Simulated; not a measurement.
With PBE (plane waves, PAW), GaSe in the hexagonal phase (P6_3/mmc; Ga on 4f, Se on 4f) relaxes to a = 3.816 Å, c = 18.234 Å. Ga has 3 nearest neighbours from 2.50 Å (trigonal pyramidal); Se has 3 nearest neighbours from 2.50 Å (trigonal pyramidal). Its formation energy from the elements is -0.59 eV/atom, with no fitted shifts.

The Kohn–Sham gap is 1.34 eV (smallest direct gap 1.36 eV). The valence maximum lies on the K–Γ line, 86 % of the way from K and the conduction minimum at Γ.

Measured, for comparison: gap (eV) 2.02 [temperature not stated; as given in Sangtae Kim, Miso Lee, Changho Hong et al., Scientific Data (2020), doi:10.1038/s41597-020-00723-8] against 1.34 (no spin–orbit coupling). The calculation is for a static lattice.

The PBE relaxation kept the symmetry of its start. The volume lies over 15 % above that of the usual cell of this phase: another minimum, or an error of the functional. A crystal of weakly bound layers computed without a dispersion correction: the cell and the soft elastic constants depend strongly on that. The references are the lowest solids computed at this level, not always the standard phases. Scalar-relativistic: spin–orbit coupling is off unless named, which matters more the heavier the elements.

Potentials: the earlier of the program's two PAW sets.
